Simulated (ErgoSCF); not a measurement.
# HF (SMILES F) at UHSE(Ergo)/6-311+G(d)

What is the vertical ionisation energy of HF at UHSE(Ergo)/6-311+G*? 

The calculation is run with ErgoSCF 3.8.

4 further runs of the same task are left out: 2 that didn't finish, 2 set aside as unsound or not needed.

**The experiment to reproduce.**

NIST CCCBDB quotes, for the gas: vertical ionisation energy 16.12 eV; dipole moment 1.82 D.

The runs below are set against these values where they give the same quantity.

### Step 1. The system as given

HF has 2 atoms, charge 0, and is taken as a singlet. As SMILES, `F`. Geometry: relaxed at PBE0-D4/def2-TZVP.

Bond lengths: F1–H2 0.920 Å.

### Step 2. The energy at UHSE(Ergo)/6-311+G(d)

File mol.xyz:

```xyz
2

F     -0.390000     0.144600    -0.196400
H      0.390000    -0.144600     0.196400
```

Run with:

```
$ ergo -m mol.xyz -e 'set_nthreads("env")' -e 'basis = "6-311+Gs"' -e 'scf.max_number_of_iterations = 100' -e 'scf.force_unrestricted = 1' -e 'XC.type = "GC2"' -e 'scf.starting_guess_disturbance = 0.02' -e 'scf.output_mulliken_pop = 1' -e 'tmpdir = "."' -e 'run "HSE"'
```

What it wrote, cut to the lines that bear on the results:

```text
[...]
INSC SCF_general constructor, number of basis functions: 25
[...]
INSC Energy   1 =        -52.50053334562
[...]
INDE PURIFICATION CONVERGED after 29 iterations
[...]
INDE PURIFICATION CONVERGED after 29 iterations
[...]
INDE PURIFICATION CONVERGED after 35 iterations
[...]
INDE E(LUMO) - E(HOMO) <=          0.46422725366 =         12.63226716564 eV
[...]
INSC Energy  15 =       -100.47346523492  ( diff     -0.000000000000114 )
[...]
RESC CONVERGED after  15 iterations.
RESC FINAL ENERGY:       -100.47346523492
RESC FINAL <S2> =          0.00000000000
[...]
INSC SCF: dipole_moment_x [atomic units] =       0.71635374
INSC SCF: dipole_moment_y [atomic units] =      -0.26560198
INSC SCF: dipole_moment_z [atomic units] =       0.36074761
[...]
```

It took 1.6 s on 1 thread of Arm Neoverse V2, shared host; peak memory 0.26 GiB.

### Step 3. The doublet cation

File geom.xyz:

```xyz
2
FH
F     -0.390000     0.144600    -0.196400
H      0.390000    -0.144600     0.196400
```

Run with:

```
$ ergo -m geom.xyz -e 'set_nthreads(1)' -e 'tmpdir = "."' -e 'charge = 1' -e 'scf.output_mulliken_pop = 1' -e 'basis = "6-311+Gs"' -e 'spin_polarization = 1' -e 'scf.starting_guess_disturbance = 0.02' -e 'scf.max_number_of_iterations = 100' -e 'XC.type = "GC2"' -e 'run "HSE"'
```

What it wrote, cut to the lines that bear on the results:

```text
[...]
INSC SCF_general constructor, number of basis functions: 25
[...]
INSC Energy   1 =        -49.83989550355
[...]
INDE PURIFICATION CONVERGED after 28 iterations
[...]
INDE PURIFICATION CONVERGED after 59 iterations
[...]
INDE PURIFICATION CONVERGED after 39 iterations
[...]
INDE E(LUMO) - E(HOMO) <=          0.22837511179 =          6.21440340557 eV
[...]
INSC Energy  12 =        -99.87617295784  ( diff     -0.000000000005855 )
[...]
RESC CONVERGED after  12 iterations.
RESC FINAL ENERGY:        -99.87617295784
RESC FINAL <S2> =          0.75162278828
[...]
INSC SCF: dipole_moment_x [atomic units] =       0.16780572
INSC SCF: dipole_moment_y [atomic units] =      -0.06221694
INSC SCF: dipole_moment_z [atomic units] =       0.08450453
[...]
```

Wall time 1.4 s (1 thread of Arm Neoverse V2, shared host); peak memory 0.26 GiB.

### Step 4. Summary of results

At UHSE(Ergo)/6-311+G*:

```
                                          quantity          value
                          singlet HF: total energy  -100.47347 Eh
                         singlet HF: dipole moment         2.15 D
                      doublet cation: total energy   -99.87617 Eh
                              doublet cation: ⟨S²⟩          0.752
vertical ionisation energy (to the doublet cation)      16.253 eV
```

What this shows: Removing an electron at fixed nuclei costs 16.25 eV (1568 kJ/mol). The measured vertical value is 16.12 eV (NIST CCCBDB): this level is 0.13 eV (0.8 %) too high. Experiment gives 1.82 D for the dipole moment (NIST CCCBDB), so the computed value is 0.33 D (18 %) too high.
